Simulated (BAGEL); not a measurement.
# B3LYP/def2-TZVPP (density fitting with qzvpp-jkfit) run of H2CO (SMILES C=O)

Aim: the energy change on altering one bond length of H2CO at B3LYP/def2-TZVPP (density fitting with qzvpp-jkfit), from 2 runs. 

The calculation is run with BAGEL 1.2.2.

**Measured values to compare with.**

NIST CCCBDB quotes, for the gas: dipole moment 2.33 D.

How close the calculation comes is told below.

### 1 The structure to begin with

H2CO has 4 atoms, charge 0, and is taken as a singlet. As SMILES, `C=O`. The coordinates come from a PBE0-D4/def2-TZVP relaxation.

Bond lengths: C1–O2 1.195 Å, C1–H3 1.109 Å, C1–H4 1.109 Å. Angles: O2–C1–H3 122.0°, O2–C1–H4 122.0°, H3–C1–H4 116.0°.

### 2 The energy at B3LYP/def2-TZVPP (density fitting with qzvpp-jkfit)

File dft.json:

```json
{ "bagel" : [

{
  "title" : "molecule",
  "basis" : "tzvpp",
  "df_basis" : "qzvpp-jkfit",
  "angstrom" : "true",
  "geometry" : [
    { "atom" : "C", "xyz" : [   -0.002800,   -0.002200,   -0.003300 ] },
    { "atom" : "O", "xyz" : [    0.692000,    0.544400,    0.801300 ] },
    { "atom" : "H", "xyz" : [   -0.544800,    0.559700,   -0.790500 ] },
    { "atom" : "H", "xyz" : [   -0.144300,   -1.101900,   -0.007500 ] }
  ]
},
{ "title" : "ks", "xc_func" : "b3lyp" },
{ "title" : "print", "file" : "orbitals.molden", "orbitals" : "true" }

]}
```

The run is started by

```bash
$ BAGEL_NUM_THREADS=1 BAGEL dft.json > dft.out
```

Output:

```text
* using 1 threads per process

  ===============================================================
  ===============================================================

  *** Geometry ***

  { "atom" : "C", "xyz" : [     -0.005291,     -0.004157,     -0.006236 ] },
  { "atom" : "O", "xyz" : [      1.307690,      1.028767,      1.514238 ] },
  { "atom" : "H", "xyz" : [     -1.029523,      1.057680,     -1.493829 ] },
  { "atom" : "H", "xyz" : [     -0.272687,     -2.082289,     -0.014173 ] },

  Number of auxiliary basis functions:      188

  Since a DF basis is specified, we compute 2- and 3-index integrals:
    o Being stored without compression. Storage requirement is 0.012 GB

  Number of basis functions:       90
  Number of electrons      :       16

    * METHOD: MOLECULE                             0.05

  *** Kohn-Sham DFT ***

    * Removing 5210 points whose weight is below 1.00e-10
    * Grid points: 54414

  === Nuclear Repulsion ===
    31.4580731864

       - DIIS with orbital gradients will be used.

  === KS iteration (b3lyp / tzvpp) ===
      0        -94.45673933          0.18066152           0.12
      1        -93.60300454          0.14397507           0.12
      2        -97.55896107          0.20495299           0.11
      3       -110.43712119          0.12401291           0.11
      4       -112.93858308          0.07874109           0.11
      5       -114.12259574          0.04264025           0.12
      6       -114.33637123          0.03064931           0.12
      7       -114.55022828          0.00510482           0.12
      8       -114.55441186          0.00164368           0.11
      9       -114.55502828          0.00018921           0.11
     10       -114.55503454          0.00004432           0.12
     11       -114.55503489          0.00000789           0.12
     12       -114.55503490          0.00000073           0.12
     13       -114.55503490          0.00000018           0.12
     14       -114.55503490          0.00000003           0.11
     15       -114.55503490          0.00000001           0.11
     16       -114.55503490          0.00000000           0.11
    * SCF iteration converged.

    * Permanent dipole moment:
           (    0.528073,     0.415387,     0.611519) a.u.

    * METHOD: KS                                   2.18

    * METHOD: PRINT                                0.01

  ===============================================================
```

It took 2.4 s on 1 thread of Arm Neoverse V2, shared host; peak memory 0.24 GiB.

### 3 The distorted shape, same level

File job.json:

```json
{ "bagel" : [

{
  "title" : "molecule",
  "basis" : "tzvpp",
  "df_basis" : "qzvpp-jkfit",
  "angstrom" : true,
  "geometry" : [
    { "atom" : "C", "xyz" : [       0.159805,      -0.170776,       0.232868 ] },
    { "atom" : "O", "xyz" : [       0.854605,       0.375824,       1.037468 ] },
    { "atom" : "H", "xyz" : [      -0.544800,       0.559700,      -0.790500 ] },
    { "atom" : "H", "xyz" : [       0.018305,      -1.270476,       0.228668 ] }
  ]
},

{
  "title" : "ks",
  "xc_func" : "b3lyp",
  "charge" : 0
},

{
  "title" : "print",
  "file" : "orbitals.molden",
  "orbitals" : true
}

]}
```

The run is started by

```bash
$ BAGEL_NUM_THREADS=1 BAGEL job.json > job.out
```

Output:

```text
* using 1 threads per process

  ===============================================================
  ===============================================================

  *** Geometry ***

  { "atom" : "C", "xyz" : [      0.301988,     -0.322720,      0.440057 ] },
  { "atom" : "O", "xyz" : [      1.614969,      0.710204,      1.960530 ] },
  { "atom" : "H", "xyz" : [     -1.029523,      1.057680,     -1.493829 ] },
  { "atom" : "H", "xyz" : [      0.034591,     -2.400852,      0.432120 ] },

  Number of auxiliary basis functions:      188

  Since a DF basis is specified, we compute 2- and 3-index integrals:
    o Being stored without compression. Storage requirement is 0.012 GB

  Number of basis functions:       90
  Number of electrons      :       16

    * METHOD: MOLECULE                             0.04

  *** Kohn-Sham DFT ***

    * Removing 4841 points whose weight is below 1.00e-10
    * Grid points: 54783

  === Nuclear Repulsion ===
    30.4926835774

       - DIIS with orbital gradients will be used.

  === KS iteration (b3lyp / tzvpp) ===
      0        -94.47413980          0.17776780           0.11
      1        -93.27669205          0.13408673           0.11
      2        -97.84250081          0.19855014           0.11
      3       -109.39212139          0.12876357           0.11
      4       -112.29149997          0.08681618           0.13
      5       -113.68014348          0.05566388           0.12
      6       -114.27330560          0.03072519           0.12
      7       -114.42490049          0.02181722           0.12
      8       -114.51652416          0.00505973           0.12
      9       -114.52227898          0.00036134           0.12
     10       -114.52230693          0.00009692           0.12
     11       -114.52230924          0.00002543           0.12
     12       -114.52230937          0.00000323           0.12
     13       -114.52230937          0.00000151           0.13
     14       -114.52230937          0.00000015           0.12
     15       -114.52230937          0.00000001           0.12
     16       -114.52230937          0.00000001           0.12
    * SCF iteration converged.

    * Permanent dipole moment:
           (    0.403462,     0.523995,     0.433848) a.u.

    * METHOD: KS                                   2.24

    * METHOD: PRINT                                0.01

  ===============================================================
```

Wall time 2.5 s (1 thread of Arm Neoverse V2, shared host); peak memory 0.24 GiB.

### 4 Summary of results

Level: B3LYP/def2-TZVPP (density fitting with qzvpp-jkfit).

| quantity | value |
| --- | --- |
| first shape: total energy | -114.55503 Eh |
| first shape: dipole moment | 2.31 D |
| first shape: HOMO energy | -7.60 eV |
| first shape: LUMO energy | -1.58 eV |
| first shape: HOMO–LUMO gap | 6.03 eV |
| distorted shape: total energy | -114.52231 Eh |
| distorted shape: dipole moment | 2.01 D |
| distorted shape: HOMO energy | -7.64 eV |
| distorted shape: LUMO energy | -1.68 eV |
| distorted shape: HOMO–LUMO gap | 5.96 eV |
| energy change with the C1–H3 bond stretched from 1.109 to 1.441 Å | 0.891 eV |

In words: With the C1–H3 bond stretched from 1.109 to 1.441 Å the energy rises by 0.89 eV (85.9 kJ/mol). The first shape isn't relaxed at this level, so the change isn't measured from a minimum. The measured dipole moment is 2.33 D (NIST CCCBDB); the computed value is 0.02 D (0.9 %) too low.
